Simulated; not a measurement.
# SiH− (triplet): wave-function methods side by side at distance Si1–H2 = 1.256 Å, aug-cc-pVDZ

Aim: climb from Hartree-Fock through coupled cluster and multireference methods for SiH− (triplet) at one geometry and basis, and see what each rung misses.

Method: aug-cc-pVDZ, core rule «outside noble gas», up to 5 orbitals frozen; program: unnamed code, Gaussian basis.

The runs, in order: UHF; CCSD(T) on ROHF; CCSD(T) on UHF; BCCD(T) on ROHF; CISD as a restricted active space (open shells left free, so some higher excitations enter); CCSDT(Q) on ROHF; CCSDT(Q) on UHF; CASSCF and MRCISD+Q, 4 electrons in 4 orbitals; CASSCF and NEVPT2, 4 electrons in 4 orbitals; CASSCF and MRCISD+Q, 6 electrons in 5 orbitals; CASSCF and NEVPT2, 6 electrons in 5 orbitals; Full CI.

13 further runs of the same task are left out: 1 for a known fault of the program, 8 that didn't finish, 4 set aside as unsound or not needed. Runs told in other sessions of the task aren't counted.

## Step 1: The geometry

The geometry derives from a PBE0/def2-TZVPD stationary point (not a proven minimum). One bond is set to the value named and the two fragments are kept rigid.

2 atoms, charge -1, spin multiplicity 3.

Atoms are counted from 1 here; the program's logs count them from 0.

Bond lengths: Si1–H2 1.256 Å.

In the tables R marks a restricted open-shell determinant and U an unrestricted one; 'pair' is the active space of 4 electrons in 4 orbitals; 'valence' is the active space of 6 electrons in 5 orbitals; energies count from the table's Hartree-Fock row.

## Step 2: UHF

in.yaml reads:

```yaml
crystal:
  periodic: [false, false, false]
  atoms:
    - {symbol: Si, position_ang: [0.000000, 0.000000, 0.000000]}
    - {symbol: H, position_ang: [0.000000, 0.000000, 1.256000]}
basis:
  gaussian: {orbitals: aug-cc-pVDZ}
total_charge: -1
magnetization: {spin_polarized: true, initial_magnetization: 2}
hamiltonian: {xc: hf}
output: {orbitals: {seedname: orbitals}}
```

Command:

```
$ dft run in.yaml --threads 1 --pin off --events-out ev --progress --plain --max-ram 2393MiB
```

Log:

```text
Functional definition: HF
  name "HF"
  cite "Fock, Z. Phys. 61, 126 (1930) doi:10.1007/BF01340294"
  parent pbe
  exchange = exact_x
  correlation = 0
363 factors; integrals over basis functions are off by at most 1.3e-3 eV
mean field evaluation 1: about -7874.6728 eV, gradient 7.5e0 eV
mean field evaluation 2: about -7874.6731 eV, gradient 7.5e0 eV
mean field evaluation 4: about -7875.5739 eV, gradient 1.2e0 eV
mean field evaluation 8: about -7875.6184 eV, gradient 1.1e-3 eV
mean field evaluation 16: about -7871.5050 eV, gradient 1.4e-1 eV
mean field -7875.61836872 eV, -289.4236367647 hartree, gradient 1.6e-5 eV, S^2 2.035042; 1 other end points of the search recorded, 0 dependent functions left out
reference -7875.61836872 eV, -289.4236367647 hartree; 9, 7 occupied and 27, 29 virtual orbitals, 363 factors
Total energy: -7875.61836872 eV, -289.4236367647 hartree
```

It took 0.27 s on 1 thread of Arm Neoverse V1, shared host.

From the report: ⟨S²⟩ of the determinant 2.035 (pure triplet: 2.00).

## Step 3: CCSD(T) on ROHF

Edit in.yaml of step 2 so:

```diff
@@ -8,4 +8,3 @@
 total_charge: -1
-magnetization: {spin_polarized: true, initial_magnetization: 2}
-hamiltonian: {xc: hf}
-output: {orbitals: {seedname: orbitals}}
+magnetization: {spin_polarized: false, initial_magnetization: 2}
+correlation: {method: ccsd_t, electrons: outside_noble_gas}
```

Launched as before.

Log, cut to the lines that bear on the results:

```text
Functional definition: HF
  name "HF"
  cite "Fock, Z. Phys. 61, 126 (1930) doi:10.1007/BF01340294"
  parent pbe
[...]
363 factors; integrals over basis functions are off by at most 1.3e-3 eV
[...]
mean field -7875.46809873 eV, -289.4181144443 hartree, gradient 8.3e-7 eV, S^2 2.000000; 2 other end points of the search recorded, 0 dependent functions left out
determinant -7875.46809873 eV, -289.4181144443 hartree, with singles and doubles -7878.44004339 eV, -289.5273313961 hartree
determinant -7873.52925779 eV, -289.3468633539 hartree, with singles and doubles -7876.30297801 eV, -289.4487956921 hartree
determinant -7872.67717358 eV, -289.3155498367 hartree, with singles and doubles -7875.40510841 eV, -289.4157995927 hartree
5 core orbitals not correlated: weight in the atoms' cores, before any rotation towards them, 1.000 or more for the frozen orbitals, at most 0.000 for the correlated occupied ones
reference -7875.46809873 eV, -289.4181144443 hartree; 4, 2 occupied and 27, 29 virtual orbitals, 363 factors
second order -2.32313355 eV of doubles, -0.07038651 eV of singles
cycle   1  -2.97195246 eV  change   -7.8e-6 eV  update   2.6e-4
[...]
cycle   6  -2.97194903 eV  change   -3.2e-6 eV  update   2.8e-6
perturbative correction -0.08689493 eV, -0.0031933297 hartree
Total energy: -7878.52694269 eV, -289.5305248865 hartree
```

Run time: 0.78 s. Hardware: 1 thread of Arm Neoverse V1, shared host.

From the report: correlation -3.0588 eV; T1 0.022; largest double amplitude 0.05.

## Step 4: CCSD(T) on UHF

Edit in.yaml of step 3 so:

```diff
@@ -8,3 +8,3 @@
 total_charge: -1
-magnetization: {spin_polarized: false, initial_magnetization: 2}
+magnetization: {spin_polarized: true, initial_magnetization: 2}
 correlation: {method: ccsd_t, electrons: outside_noble_gas}
```

Same command.

Log, cut to the lines that bear on the results:

```text
Functional definition: HF
  name "HF"
  cite "Fock, Z. Phys. 61, 126 (1930) doi:10.1007/BF01340294"
  parent pbe
[...]
363 factors; integrals over basis functions are off by at most 1.3e-3 eV
[...]
mean field -7875.61836872 eV, -289.4236367647 hartree, gradient 9.5e-7 eV, S^2 2.035042; 2 other end points of the search recorded, 0 dependent functions left out
determinant -7875.61836872 eV, -289.4236367647 hartree, with singles and doubles -7878.44431993 eV, -289.5274885561 hartree
determinant -7873.64362026 eV, -289.3510660972 hartree, with singles and doubles -7876.30713851 eV, -289.4489485874 hartree
determinant -7873.09177100 eV, -289.3307860109 hartree, with singles and doubles -7875.83188092 eV, -289.4314831932 hartree
5 core orbitals not correlated: weight in the atoms' cores, before any rotation towards them, 1.000 or more for the frozen orbitals, at most 0.000 for the correlated occupied ones
reference -7875.61836872 eV, -289.4236367647 hartree; 4, 2 occupied and 27, 29 virtual orbitals, 363 factors
second order -2.20737037 eV of doubles, -0.00000000 eV of singles
cycle   1  -2.82601162 eV  change   -6.0e-5 eV  update   4.7e-4
[...]
cycle   7  -2.82608998 eV  change   -1.7e-6 eV  update   1.3e-6
perturbative correction -0.08262498 eV, -0.0030364120 hartree
Total energy: -7878.52708368 eV, -289.5305300679 hartree
```

Run time: 0.78 s. Hardware: 1 thread of Arm Neoverse V1, shared host.

From the report: ⟨S²⟩ of the determinant 2.035 (pure triplet: 2.00); correlation -2.9087 eV; T1 0.021; largest double amplitude 0.05.

## Step 5: BCCD(T) on ROHF

Edit in.yaml of step 4 so:

```diff
@@ -8,3 +8,3 @@
 total_charge: -1
-magnetization: {spin_polarized: true, initial_magnetization: 2}
-correlation: {method: ccsd_t, electrons: outside_noble_gas}
+magnetization: {spin_polarized: false, initial_magnetization: 2}
+correlation: {method: bccd_t, electrons: outside_noble_gas}
```

Same command.

Log, cut to the lines that bear on the results:

```text
Functional definition: HF
  name "HF"
  cite "Fock, Z. Phys. 61, 126 (1930) doi:10.1007/BF01340294"
  parent pbe
[...]
363 factors; integrals over basis functions are off by at most 1.3e-3 eV
[...]
mean field -7875.46809873 eV, -289.4181144443 hartree, gradient 8.3e-7 eV, S^2 2.000000; 2 other end points of the search recorded, 0 dependent functions left out
determinant -7875.46809873 eV, -289.4181144443 hartree, with singles and doubles -7878.44004339 eV, -289.5273313961 hartree
determinant -7873.52925779 eV, -289.3468633539 hartree, with singles and doubles -7876.30297801 eV, -289.4487956921 hartree
determinant -7872.67717358 eV, -289.3155498367 hartree, with singles and doubles -7875.40510841 eV, -289.4157995927 hartree
5 core orbitals not correlated: weight in the atoms' cores, before any rotation towards them, 1.000 or more for the frozen orbitals, at most 0.000 for the correlated occupied ones
reference -7875.46809873 eV, -289.4181144443 hartree; 4, 2 occupied and 27, 29 virtual orbitals, 363 factors
second order -2.32313355 eV of doubles, -0.07038651 eV of singles
cycle   1  -2.97452984 eV  change   -2.6e-3 eV  update   2.3e-3
[...]
cycle   7  -2.97288928 eV  change   -2.1e-6 eV  update   6.7e-6
perturbative correction -0.08610370 eV, -0.0031642526 hartree
Total energy: -7878.52709171 eV, -289.5305303629 hartree
```

Wall time 0.9 s (1 thread of Arm Neoverse V1, shared host).

From the report: correlation -3.0590 eV; largest double amplitude 0.04.

## Step 6: CISD as a restricted active space (open shells left free, so some higher excitations enter)

Edit in.yaml of step 5 so:

```diff
@@ -9,2 +9,2 @@
 magnetization: {spin_polarized: false, initial_magnetization: 2}
-correlation: {method: bccd_t, electrons: outside_noble_gas}
+correlation: {active_space: {ras: {orbitals: [2, 2, 27], electrons: 6, max_holes: 2, max_particles: 2}, fixed_orbitals: true}}
```

The command is unchanged.

Log:

```text
Functional definition: HF
  name "HF"
  cite "Fock, Z. Phys. 61, 126 (1930) doi:10.1007/BF01340294"
  parent pbe
  exchange = exact_x
  correlation = 0
363 factors; integrals over basis functions are off by at most 1.3e-3 eV
mean field evaluation 1: about -7873.9530 eV, gradient 1.2e1 eV
mean field evaluation 2: about -7873.9537 eV, gradient 1.2e1 eV
mean field evaluation 4: about -7875.4459 eV, gradient 1.3e0 eV
mean field evaluation 8: about -7875.4681 eV, gradient 4.8e-4 eV
mean field -7875.46809873 eV, -289.4181144443 hartree, gradient 8.3e-7 eV, S^2 2.000000; 0 other end points of the search recorded, 0 dependent functions left out
reference -7875.46809873 eV, -289.4181144443 hartree; 9, 7 occupied and 27, 29 virtual orbitals, 363 factors
state -7878.34047024 eV, -289.5236721504 hartree
Total energy: -7878.34047024 eV, -289.5236721504 hartree
```

Wall time 0.81 s (1 thread of Arm Neoverse V1, shared host).

From the report: 7,600 determinants.

## Step 7: CCSDT(Q) on ROHF

Edit in.yaml of step 6 so:

```diff
@@ -9,2 +9,2 @@
 magnetization: {spin_polarized: false, initial_magnetization: 2}
-correlation: {active_space: {ras: {orbitals: [2, 2, 27], electrons: 6, max_holes: 2, max_particles: 2}, fixed_orbitals: true}}
+correlation: {method: ccsdt_q, electrons: outside_noble_gas}
```

Launched as before.

Log, cut to the lines that bear on the results:

```text
Functional definition: HF
  name "HF"
  cite "Fock, Z. Phys. 61, 126 (1930) doi:10.1007/BF01340294"
  parent pbe
[...]
598 factors; integrals over basis functions are off by at most 1.5e-7 eV
[...]
mean field -7875.46810987 eV, -289.4181148538 hartree, gradient 8.2e-7 eV, S^2 2.000000; 2 other end points of the search recorded, 0 dependent functions left out
determinant -7875.46810987 eV, -289.4181148538 hartree, with singles and doubles -7878.44005629 eV, -289.5273318702 hartree
determinant -7873.52926927 eV, -289.3468637758 hartree, with singles and doubles -7876.30298340 eV, -289.4487958899 hartree
determinant -7872.67718492 eV, -289.3155502535 hartree, with singles and doubles -7875.40481357 eV, -289.4157887575 hartree
5 core orbitals not correlated: weight in the atoms' cores, before any rotation towards them, 1.000 or more for the frozen orbitals, at most 0.000 for the correlated occupied ones
reference -7875.46810987 eV, -289.4181148538 hartree; 4, 2 occupied and 27, 29 virtual orbitals, 598 factors
second order -2.32313828 eV of doubles, -0.07038651 eV of singles
cycle   1  -2.83266112 eV  change   -4.4e-1 eV  update   6.2e-2
[...]
cycle  16  -3.08091052 eV  change    4.6e-7 eV  update   5.4e-7
perturbative correction -0.00404993 eV, -0.0001488323 hartree
Total energy: -7878.55307032 eV, -289.5314850592 hartree
```

Wall time 4 s (1 thread of Arm Neoverse V1, shared host).

From the report: correlation -3.0850 eV; T1 0.022; largest double amplitude 0.05.

## Step 8: CCSDT(Q) on UHF

Edit in.yaml of step 7 so:

```diff
@@ -8,3 +8,3 @@
 total_charge: -1
-magnetization: {spin_polarized: false, initial_magnetization: 2}
+magnetization: {spin_polarized: true, initial_magnetization: 2}
 correlation: {method: ccsdt_q, electrons: outside_noble_gas}
```

The command is unchanged.

Log, cut to the lines that bear on the results:

```text
Functional definition: HF
  name "HF"
  cite "Fock, Z. Phys. 61, 126 (1930) doi:10.1007/BF01340294"
  parent pbe
[...]
598 factors; integrals over basis functions are off by at most 1.5e-7 eV
[...]
mean field -7875.61837996 eV, -289.4236371778 hartree, gradient 9.6e-7 eV, S^2 2.035042; 2 other end points of the search recorded, 0 dependent functions left out
determinant -7875.61837996 eV, -289.4236371778 hartree, with singles and doubles -7878.44433249 eV, -289.5274890175 hartree
determinant -7873.64363184 eV, -289.3510665227 hartree, with singles and doubles -7876.30715153 eV, -289.4489490659 hartree
determinant -7873.09178125 eV, -289.3307863877 hartree, with singles and doubles -7875.83189157 eV, -289.4314835846 hartree
5 core orbitals not correlated: weight in the atoms' cores, before any rotation towards them, 1.000 or more for the frozen orbitals, at most 0.000 for the correlated occupied ones
reference -7875.61837996 eV, -289.4236371778 hartree; 4, 2 occupied and 27, 29 virtual orbitals, 598 factors
second order -2.20737486 eV of doubles, -0.00000000 eV of singles
cycle   1  -2.64763096 eV  change   -4.4e-1 eV  update   6.6e-2
[...]
cycle  17  -2.93113188 eV  change   -3.8e-8 eV  update   4.5e-7
perturbative correction -0.00377996 eV, -0.0001389110 hartree
Total energy: -7878.55329181 eV, -289.5314931987 hartree
```

It took 3.9 s on 1 thread of Arm Neoverse V1, shared host.

From the report: ⟨S²⟩ of the determinant 2.035 (pure triplet: 2.00); correlation -2.9349 eV; T1 0.022; largest double amplitude 0.05.

[end of part 1 of 2]
